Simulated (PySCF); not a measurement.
## Computed and published core binding energies of `FC(F)Cl`

Measured values to reproduce (core binding energies): C 1s of C2 297.70 eV [1]; C 1s of C2 297.70 eV [2]. Sources and the comparison follow the method.

Species: CHClF₂.
Atom-mapped SMILES: `[F:1][CH:2]([F:3])[Cl:4]`

Theory: PySCF, delta-SCF UKS SCAN, pcX-3 on the ionised atom, pcseg-2 elsewhere, spin-free X2C. These are vertical core ionisation energies against the vacuum level, from separate self-consistent calculations with and without the core hole.

```tsv
atom	environment	level	this calculation (eV)	reference (eV)	difference (eV)	source
C2	CHF2 carbon	C 1s	297.67	297.70	-0.03	[1]
C2	CHF2 carbon	C 1s	297.67	297.70	-0.03	[2]
```

[1] measured, gas; Wang, Chong, Molecules 2025, 30, 2887 (The role of exchange energy in modeling core-electron binding energies of strongly polar bonds) Note: vertical.
[2] measured, gas; Thomas, Saethre, Boerve, Bozek, Huttula, Kukk, J. Phys. Chem. A 2004, 108, 4983 (carbon 1s photoelectron spectroscopy of halomethanes) Note: vertical.

Q: How well does this level of theory reproduce the measurements here?

A: The one measured value differs by -0.03 eV, too little evidence for a typical error. The calculation is vertical and has no vibrational structure, and measured positions depend on the energy calibration.

Q: What does the calculation give for the levels without a reference value here?

A: F1/F3 F 1s 694.22 eV; Cl4 Cl 1s 2829.72 eV; Cl4 Cl 2p3/2 207.06 eV.

Atoms equivalent by their bonding share one computed value, that of the first of them. 2p3/2 and 2p1/2 are the ΔSCF energy of one spin-free 2p hole plus the eigenvalues of a spin–orbit and ligand-field matrix of the shell. 2p1/2 minus 2p3/2 (ligand field included): Cl 1.66 eV. Isolated species at its PBE0-D3(BJ)/def2-TZVP geometry, gas phase.

The PySCF run behind this (5 atoms in its input) took 28 s on one thread of Intel Xeon Platinum 8259CL, with a peak memory of 0.72 GiB. The host was shared with other jobs.
